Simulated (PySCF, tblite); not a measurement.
# C3H7NO2: geometry, infrared bands, NMR shifts and spin-spin couplings

Aim: predict the infrared bands, NMR shifts and spin-spin couplings of C3H7NO2 (`CC(C)[N+](=O)[O-]`).

The runs use tblite 0.8.0 and PySCF 2.14.0, with density-fitted response routines of our own; the level of theory stands in each step. All values are computed, except where a source is named. Atoms count from 0, in the outputs and in this text.

**Measured values to compare with.**

Pretsch, Buehlmann, Badertscher, Structure Determination of Organic Compounds, 4th ed. (2009) reports, for a solution: 13C shift of C1 against TMS 78.8 ppm; 13C shift of C0, C2 against TMS 20.8 ppm; 1H shift of H9 against TMS 4.44 ppm; 1H shift of H6, H7, H8, H10, H11, H12 against TMS 1.53 ppm.

How close the calculation comes is told below.

### Step 1. The molecule as given

13 atoms, charge 0, multiplicity 1; geometry from: force field or distance geometry start.

Bonds of the start (Å): C0–C1 1.52, C1–C2 1.54, C1–N3 1.51, N3–O4 1.23, N3–O5 1.24, C0–H6 1.09, C0–H7 1.10, C0–H8 1.09, C1–H9 1.08, C2–H10 1.09, C2–H11 1.09, C2–H12 1.09.

### Step 2. Optimising the geometry with GFN2-xTB

Job settings and geometry (Å):

```
{"job": {"kind": "relax", "xc": "GFN2-xTB", "basis": "xTB"}, "charge": 0, "multiplicity": 1}
C     -0.923200    -1.053200     0.026100
C     -0.163700     0.214400    -0.342300
C      1.353900    -0.016900    -0.400200
N     -0.442900     1.272700     0.702300
O     -0.990600     2.301400     0.324800
O     -0.117000     1.025300     1.877500
H     -0.600200    -1.472700     0.977300
H     -1.998500    -0.839300     0.114100
H     -0.790400    -1.819100    -0.743000
H     -0.524800     0.606500    -1.283500
H      1.585000    -0.731900    -1.196600
H      1.741600    -0.410100     0.539000
H      1.866500     0.923300    -0.613300
```

Launch:

```sh
$ OMP_NUM_THREADS=1 python probes_run.py task.json out
```

This one command runs all jobs of the session in turn.

Standard output:

```text
step      E/eV     max force
  0    -570.20085    2.527
  1    -570.26651    1.408
  2    -570.27940    0.711
  3    -570.28479    0.363
  4    -570.28914    0.229
  5    -570.29314    0.219
  6    -570.29478    0.155
  7    -570.29587    0.075
  8    -570.29642    0.081
  9    -570.29712    0.108
 10    -570.29787    0.102
 11    -570.29865    0.064
 12    -570.29928    0.056
 13    -570.29981    0.067
 14    -570.30025    0.057
 15    -570.30055    0.040
 16    -570.30072    0.028
 17    -570.30081    0.024
 18    -570.30087    0.022
 19    -570.30093    0.024
 20    -570.30101    0.025
 21    -570.30111    0.028
 22    -570.30127    0.041
 23    -570.30151    0.047
 24    -570.30178    0.045
 25    -570.30202    0.043
 26    -570.30224    0.045
 27    -570.30246    0.044
 28    -570.30266    0.039
 29    -570.30279    0.032
 30    -570.30287    0.019
 31    -570.30292    0.018
 32    -570.30294    0.010
 33    -570.30295    0.007
```

The steps of the relaxation: (not every step is listed)

```csv
step,energy from step 0 (eV),largest force (eV/Å)
0,0.0000,2.5266
1,-0.0657,1.4081
2,-0.0786,0.7110
3,-0.0839,0.3629
4,-0.0883,0.2287
5,-0.0923,0.2190
6,-0.0939,0.1552
7,-0.0950,0.0750
8,-0.0956,0.0813
10,-0.0970,0.1022
12,-0.0984,0.0562
14,-0.0994,0.0566
16,-0.0999,0.0275
18,-0.1000,0.0217
20,-0.1002,0.0252
22,-0.1004,0.0405
24,-0.1009,0.0451
26,-0.1014,0.0453
28,-0.1018,0.0392
29,-0.1019,0.0316
30,-0.1020,0.0193
31,-0.1021,0.0177
32,-0.1021,0.0104
33,-0.1021,0.0071
```

Close pairs (by a distance rule), those that changed most:

```csv
bond,before (Å),after (Å),change (Å)
N3–O5,1.244,1.206,-0.038
C1–N3,1.513,1.486,-0.027
N3–O4,1.225,1.207,-0.018
C1–C2,1.536,1.523,-0.013
C0–H7,1.100,1.088,-0.012
C1–H9,1.082,1.094,+0.012
C2–H10,1.095,1.086,-0.009
C0–H8,1.094,1.086,-0.007
```

The next job starts from the end point, and lists it.

### Step 3. Harmonic vibrations with GFN2-xTB

Job settings and geometry (Å):

```
{"job": {"kind": "ir", "xc": "GFN2-xTB", "basis": "xTB"}, "charge": 0, "multiplicity": 1}
C     -0.927642    -1.043458     0.020858
C     -0.167810     0.225510    -0.343706
C      1.335864    -0.010708    -0.406222
N     -0.430128     1.237935     0.712440
O     -0.962703     2.266296     0.372368
O     -0.093078     0.963798     1.837540
H     -0.608135    -1.396905     0.998678
H     -1.999479    -0.859881     0.046355
H     -0.726224    -1.817116    -0.714602
H     -0.540651     0.653743    -1.278570
H      1.558236    -0.774287    -1.146256
H      1.696123    -0.345917     0.563894
H      1.861238     0.901477    -0.680506
```

Standard output:

```text
mode    cm-1     km/mol
  1      28.5      0.14
  2     184.2      0.29
  3     217.3      0.85
  4     248.9      7.29
  5     289.3      2.66
  6     335.0      0.39
  7     548.1      4.75
  8     663.8      9.06
  9     720.9     22.32
 10     850.4     72.09
 11     944.7     10.20
 12     955.9      5.38
 13     981.6      0.00
 14    1109.1     12.47
 15    1141.2      0.53
 16    1184.6      5.98
 17    1272.5      8.53
 18    1295.8      0.31
 19    1368.4    185.09
 20    1399.8      8.96
 21    1416.3     31.69
 22    1474.9      5.19
 23    1479.9      0.04
 24    1486.7     14.55
 25    1491.7     18.58
 26    1705.9    444.39
 27    2972.9     13.38
 28    3043.4     18.68
 29    3045.5      6.99
 30    3048.3      6.98
 31    3051.6     20.65
 32    3056.4      3.71
 33    3060.1     28.49
```

Which atoms move in the most intense modes:

```csv
cm⁻¹,km/mol,atoms
721,22.3,N3 76 %
850,72.1,"N3 28 %, O5 22 %, O4 21 %"
1368,185.1,"N3 42 %, O4 25 %, O5 25 %"
1416,31.7,"H6 15 %, H11 15 %, H8 13 %, H10 13 %"
1706,444.4,"N3 66 %, O4 16 %, O5 16 %"
3043,18.7,"H12 50 %, H7 23 %"
3052,20.6,"H6 54 %, H11 37 %"
3060,28.5,"H8 54 %, H10 38 %"
```

### Step 4. NMR shieldings: PBE0/pcSseg-1

Settings changed since step 3:

```diff
@@ -1,2 +1,2 @@
-{"job": {"kind": "ir", "xc": "GFN2-xTB", "basis": "xTB"}, "charge": 0, "multiplicity": 1}
+{"job": {"kind": "nmr", "xc": "PBE0", "basis": "pcSseg-1"}, "charge": 0, "multiplicity": 1}
 C     -0.927642    -1.043458     0.020858
```

Method: GIAO PBE0/pcSseg-1 NMR shielding, non-relativistic, gas phase.

Standard output:

```text
coarse grid: 10832 points
cycle   1  E = -322.9642005245  dE =  1.108e+00  |g| = 1.140e+00  |ddm| = 3.131e+00
cycle   2  E = -322.5055254757  dE =  4.587e-01  |g| = 2.062e+00  |ddm| = 1.668e+00
cycle   3  E = -323.1950424184  dE = -6.895e-01  |g| = 1.092e-01  |ddm| = 1.098e+00
cycle   4  E = -323.1967021699  dE = -1.660e-03  |g| = 7.083e-02  |ddm| = 1.255e-01
cycle   5  E = -323.1977716745  dE = -1.070e-03  |g| = 2.121e-02  |ddm| = 5.780e-02
cycle   6  E = -323.1978365828  dE = -6.491e-05  |g| = 1.017e-02  |ddm| = 1.868e-02
cycle   7  E = -323.1978557045  dE = -1.912e-05  |g| = 1.825e-03  |ddm| = 7.357e-03
cycle   8  E = -323.1978563452  dE = -6.408e-07  |g| = 3.182e-04  |ddm| = 1.667e-03
final grid: 104640 points
cycle   9  E = -323.2540199101  dE = -1.802e-05  |g| = 1.334e-02  |ddm| = 2.446e-02
cycle  10  E = -323.2539628029  dE =  5.711e-05  |g| = 2.249e-02  |ddm| = 2.121e-02
cycle  11  E = -323.2540526294  dE = -8.983e-05  |g| = 1.896e-03  |ddm| = 1.317e-02
cycle  12  E = -323.2540533550  dE = -7.256e-07  |g| = 3.618e-04  |ddm| = 1.285e-03
cycle  13  E = -323.2540533594  dE = -4.427e-09  |g| = 3.347e-04  |ddm| = 4.238e-04
cycle  14  E = -323.2540533803  dE = -2.084e-08  |g| = 3.864e-05  |ddm| = 2.319e-04
cycle  15  E = -323.2540533805  dE = -2.885e-10  |g| = 1.254e-05  |ddm| = 3.831e-05
converged SCF energy = -323.2540533805

GIAO shielding tensors (ppm)
atom      isotropic    diamagn.    paramagn.     s11        s22        s33       span
  0 C      162.664     247.342     -84.678    146.295    154.348    187.350     41.055
  1 C      109.000     247.807    -138.806     78.814     84.613    163.574     84.761
  2 C      162.642     247.339     -84.697    146.295    154.315    187.315     41.021
  3 N     -158.494     312.913    -471.407   -275.409   -257.322     57.251    332.660
  4 O     -350.613     397.439    -748.051   -748.228   -432.998    129.388    877.617
  5 O     -290.315     398.873    -689.187   -649.553   -436.868    215.477    865.030
  6 H       29.797      29.701       0.097     26.350     28.735     34.307      7.956
  7 H       30.045      29.214       0.831     25.895     27.782     36.457     10.562
  8 H       30.620      29.732       0.888     27.028     28.415     36.419      9.391
  9 H       27.249      31.396      -4.148     25.643     25.660     30.443      4.800
 10 H       30.617      29.727       0.889     27.024     28.410     36.416      9.392
 11 H       29.794      29.700       0.095     26.346     28.739     34.298      7.952
 12 H       30.043      29.210       0.833     25.898     27.778     36.454     10.556
```

Wall time 14 s (1 thread, shared host).

Shifts follow as δ = σ(reference) − σ, with reference shieldings (ppm) from runs at the same level and on the same kind of geometry: 1H TMS 31.72, 13C TMS 186.9, 15N NH3 267.7, 17O H2O 336.1. The references are single molecules in the gas phase, so shifts against H2O, NH3, PH3, H3PO4 or CFCl3 are not on the usual liquid scales and can be off by tens of ppm. Atoms listed in one row are averaged.

```csv
atoms,environment,σ (ppm),δ (ppm),δ scaled to CDCl3,measured
C1,sp3 CH bonded to N,109.0,77.9,74.1,78.8
"C0, C2",methyl carbon,162.7,24.3,21.8,20.8
H9,hydrogen on an sp3 CH bonded to N,27.25,4.47,4.32,4.44
"H6, H7, H8, H10, H11, H12",hydrogen on a methyl carbon,30.15,1.56,1.58,1.53
N3,nitro nitrogen,-158.5,426.2,–,–
"O4, O5",oxygen bonded to N,-320.5,656.5,–,–
```

The scaled column applies a straight-line fit of computed shieldings to shifts measured in CDCl3 (root-mean-square error 0.16 ppm for H, 1.9 ppm for C).

Measured data from: solution, not stated per compound (mostly CDCl3 or CCl4); Pretsch, Buehlmann, Badertscher, Structure Determination of Organic Compounds, 4th ed. (2009), against TMS.

Charges from the same density, by scheme (e):

```csv
atoms,Mulliken,IAO,Hirshfeld,ESP fit
"C0, C2",-0.22,-0.43,-0.12,-0.46
C1,-0.17,-0.04,0.02,0.28
N3,0.31,0.57,0.25,0.72
"O4, O5",-0.31,-0.39,-0.19,-0.44
```

Mayer bond orders: C0–C1 1.01, C1–C2 1.01, C1–N3 0.78, N3–O4 1.59, N3–O5 1.58.

### Step 5. Spin-spin couplings: B3LYP/pcJ-1

Settings changed since step 4:

```diff
@@ -1,2 +1,2 @@
-{"job": {"kind": "nmr", "xc": "PBE0", "basis": "pcSseg-1"}, "charge": 0, "multiplicity": 1}
+{"job": {"kind": "j", "xc": "B3LYP", "basis": "pcJ-1"}, "charge": 0, "multiplicity": 1}
 C     -0.927642    -1.043458     0.020858
```

Method: B3LYP/pcJ-1 indirect spin-spin coupling, non-relativistic, gas phase.

Standard output:

```text
coarse grid: 10832 points
cycle   1  E = -323.3340341157  dE =  1.051e+00  |g| = 1.214e+00  |ddm| = 2.881e+00
cycle   2  E = -322.7487955394  dE =  5.852e-01  |g| = 2.302e+00  |ddm| = 1.831e+00
cycle   3  E = -323.5875079969  dE = -8.387e-01  |g| = 1.417e-01  |ddm| = 1.218e+00
cycle   4  E = -323.5900177909  dE = -2.510e-03  |g| = 9.816e-02  |ddm| = 1.584e-01
cycle   5  E = -323.5918496756  dE = -1.832e-03  |g| = 4.064e-02  |ddm| = 7.826e-02
cycle   6  E = -323.5921192769  dE = -2.696e-04  |g| = 1.294e-02  |ddm| = 3.123e-02
cycle   7  E = -323.5921499386  dE = -3.066e-05  |g| = 2.465e-03  |ddm| = 9.411e-03
cycle   8  E = -323.5921510826  dE = -1.144e-06  |g| = 4.089e-04  |ddm| = 2.231e-03
final grid: 104640 points
cycle   9  E = -323.6599582661  dE = -1.397e-04  |g| = 7.792e-03  |ddm| = 1.764e-02
cycle  10  E = -323.6599412657  dE =  1.700e-05  |g| = 1.215e-02  |ddm| = 1.166e-02
cycle  11  E = -323.6599689554  dE = -2.769e-05  |g| = 1.816e-03  |ddm| = 7.707e-03
cycle  12  E = -323.6599694008  dE = -4.455e-07  |g| = 8.068e-04  |ddm| = 1.276e-03
cycle  13  E = -323.6599694887  dE = -8.792e-08  |g| = 4.811e-04  |ddm| = 6.734e-04
cycle  14  E = -323.6599695308  dE = -4.207e-08  |g| = 4.971e-05  |ddm| = 3.130e-04
cycle  15  E = -323.6599695313  dE = -4.585e-10  |g| = 1.464e-05  |ddm| = 4.679e-05
converged SCF energy = -323.6599695313

Indirect spin-spin couplings (Hz)
  i      j    bonds     total        FC       PSO       DSO        SD
  0 C    1 C    1     35.273    35.727    -0.695     0.241         -
  0 C    2 C    2      0.041     0.214    -0.178     0.005         -
  0 C    3 N    2      0.248     0.057     0.156    -0.034     0.069
  0 C    4 O    3      0.000    -0.122     0.079     0.044         -
  0 C    5 O    3     -0.631    -0.850     0.217     0.002         -
  0 C    6 H    1    138.315   136.714     0.845     0.756         -
  0 C    7 H    1    133.788   132.049     1.030     0.709         -
  0 C    8 H    1    134.604   132.834     1.079     0.691         -
  0 C    9 H    2     -1.533    -1.494     0.087    -0.126         -
  0 C   10 H    3      2.505     2.501    -0.013     0.018         -
  0 C   11 H    3      3.184     3.200    -0.044     0.028         -
  0 C   12 H    3     10.484    10.528     0.408    -0.452         -
  1 C    2 C    1     35.277    35.731    -0.695     0.241         -
  1 C    3 N    1    -10.080   -10.141     0.898    -0.163    -0.674
  1 C    4 O    2     -2.778    -4.634     1.830     0.026         -
  1 C    5 O    2     -1.697    -3.359     1.637     0.025         -
  1 C    6 H    2     -5.982    -6.015     0.034    -0.000         -
  1 C    7 H    2     -3.667    -3.554    -0.081    -0.033         -
  1 C    8 H    2     -0.958    -1.015     0.072    -0.014         -
  1 C    9 H    1    156.612   155.588    -0.168     1.192         -
  1 C   10 H    2     -0.960    -1.017     0.072    -0.014         -
  1 C   11 H    2     -5.998    -6.031     0.032     0.001         -
  1 C   12 H    2     -3.669    -3.556    -0.080    -0.033         -
  2 C    3 N    2      0.245     0.055     0.156    -0.034     0.069
  2 C    4 O    3      0.001    -0.121     0.079     0.044         -
  2 C    5 O    3     -0.630    -0.849     0.217     0.002         -
  2 C    6 H    3      3.164     3.180    -0.043     0.027         -
  2 C    7 H    3     10.482    10.526     0.408    -0.452         -
  2 C    8 H    3      2.518     2.513    -0.014     0.018         -
  2 C    9 H    2     -1.509    -1.470     0.088    -0.127         -
  2 C   10 H    1    134.660   132.891     1.078     0.691         -
  2 C   11 H    1    138.313   136.712     0.844     0.756         -
  2 C   12 H    1    133.830   132.092     1.029     0.709         -
  3 N    4 O    1    -44.032   -31.804   -11.913     0.062    -0.378
  3 N    5 O    1    -43.793   -32.073   -11.389     0.064    -0.396
  3 N    6 H    3     -1.241    -1.357     0.176    -0.088     0.028
  3 N    7 H    3     -0.956    -0.944     0.049    -0.108     0.046
  3 N    8 H    3     -6.517    -6.491    -0.128     0.124    -0.022
  3 N    9 H    2      0.363     0.138     0.305    -0.107     0.027
  3 N   10 H    3     -6.513    -6.487    -0.128     0.124    -0.022
  3 N   11 H    3     -1.235    -1.351     0.176    -0.088     0.028
  3 N   12 H    3     -0.962    -0.950     0.050    -0.108     0.046
  4 O    6 H    4      0.196     0.046    -0.085     0.235         -
  4 O    9 H    3     -0.649    -1.072     0.492    -0.069         -
  4 O   11 H    4      0.196     0.046    -0.085     0.235         -
  5 O    6 H    4     -0.247    -0.264     0.194    -0.177         -
  5 O    8 H    4     -0.301    -0.333    -0.180     0.212         -
  5 O    9 H    3     -0.270    -0.864     0.204     0.391         -
  5 O   10 H    4     -0.301    -0.333    -0.180     0.212         -
  5 O   11 H    4     -0.245    -0.262     0.194    -0.177         -
  6 H    7 H    2    -13.374   -13.488     2.485    -2.371         -
  6 H    8 H    2    -14.507   -14.621     2.569    -2.455         -
  6 H    9 H    3     13.889    13.970     2.634    -2.715         -
  6 H   10 H    4     -0.397    -0.297     0.409    -0.509         -
  6 H   11 H    4     -0.243    -0.292    -1.419     1.468         -
  6 H   12 H    4     -0.417    -0.333     1.517    -1.601         -
  7 H    8 H    2    -14.347   -14.453     2.661    -2.555         -
  7 H    9 H    3      4.426     4.494     0.048    -0.116         -
  7 H   11 H    4     -0.414    -0.330     1.517    -1.601         -
  7 H   12 H    4      3.373     3.434     1.789    -1.850         -
  8 H    9 H    3      2.329     2.408     0.360    -0.439         -
  8 H   11 H    4     -0.399    -0.299     0.405    -0.505         -
  9 H   10 H    3      2.334     2.413     0.360    -0.439         -
  9 H   11 H    3     13.908    13.989     2.634    -2.715         -
  9 H   12 H    3      4.403     4.471     0.057    -0.124         -
 10 H   11 H    2    -14.487   -14.601     2.570    -2.456         -
 10 H   12 H    2    -14.344   -14.450     2.661    -2.555         -
 11 H   12 H    2    -13.372   -13.485     2.484    -2.371         -
```

Wall time 39 s (1 thread, shared host).

Couplings of 1 Hz or more, nine at most for each number of bonds, with means over like pairs (isotopes 13C, 1H, 15N, 17O):

```csv
pair,bonds,J (Hz),Fermi contact (Hz)
C1–H9,1,156.6,155.6
C0–H6,1,135.6,133.9
N3–O4,1,-43.9,-31.9
C0–C1,1,35.3,35.7
C1–N3,1,-10.1,-10.1
H6–H7,2,-14.1,-14.2
C1–H6,2,-3.5,-3.5
C1–O4,2,-2.2,-4.0
C0–H9,2,-1.5,-1.5
H6–H9,3,6.9,7.0
C0–H10,3,5.4,5.4
N3–H6,3,-2.9,-2.9
```

The spin-dipole term was solved for some atoms only; pairs without it lack that part.

The response was solved for the nuclei of C, H, N alone, so couplings that need other nuclei can be missing.

Quadrupole couplings from the field gradients of the same density:

```csv
atom,isotope,eQq/h (MHz),η
O4,17O,14.6,0.43
O5,17O,13.8,0.52
N3,14N,-1.661,0.35
```

Shifts (PBE0/pcSseg-1, scaled to CDCl3) and these couplings together give the proton spectrum at 600 MHz below. H–H couplings in it are scaled by factors fitted to measured ones, so they differ from the table.

1H NMR δ 4.32 (sept, J = 6.3 Hz, 1H), 1.58 (d, J = 6.3 Hz, 6H).

### Step 6. Summary of results

| quantity | value |
| --- | --- |
| strongest single infrared mode (GFN2-xTB) | 1706 cm⁻¹, 444 km/mol |
| zero-point energy (GFN2-xTB) | 65.9 kcal/mol |
| 13C shifts against TMS (PBE0/pcSseg-1, means over atoms taken as alike) | 77.9, 24.3 ppm |
| 1H shifts against TMS (PBE0/pcSseg-1, means over atoms taken as alike) | 4.47, 1.56 ppm |
| 15N shifts against NH3 (PBE0/pcSseg-1) | 426.2 ppm |
| 17O shifts against H2O (PBE0/pcSseg-1, means over atoms taken as alike) | 656.5 ppm |
| measured, and computed on the same scale | C1 δ 78.8, 77.9; C0 δ 20.8, 24.3; H9 δ 4.44, 4.47; H6 δ 1.53, 1.56 ppm |
| largest coupling of the table (B3LYP/pcJ-1) | 1J(C,H) C1–H9, 156.6 Hz |

In words: Over 33 steps the energy fell by 0.102 eV; of the close pairs, N3–O5 changed most, 1.244 to 1.206 Å. No mode is imaginary among the 33: a minimum at this level. The strongest single mode, at 1706 cm⁻¹, moves mainly N3. GFN2-xTB is a fitted tight-binding method: band positions and strengths are rough. Its intensities can rank the bands wrongly. C1 (sp3 CH bonded to N) lies farthest downfield among carbon, at 77.9 ppm; pulled downfield by the heteroatom. The most deshielded hydrogen is H9 (hydrogen on an sp3 CH bonded to N), at 4.47 ppm: its carbon carries N, hence the downfield position. At PBE0/pcSseg-1: Shielding is most anisotropic at O4, O5 (span 871 ppm, paramagnetic term -719 ppm). 2 measured 13C shifts can be compared: mean absolute error 2.2 ppm, mean signed error +1.3 ppm. 2 measured 1H shifts can be compared: mean absolute error 0.03 ppm, mean signed error +0.03 ppm. Vibration, temperature and solvent are missing from the calculation, and it holds one conformer, so part of the miss against the measured shifts is not the functional's. Of the pairs tabulated at B3LYP/pcJ-1, C1–H9 couples most strongly (156.6 Hz; Fermi contact 155.6 Hz). Couplings across rotatable bonds belong to this one conformer; where others are populated, the observed values are averages.
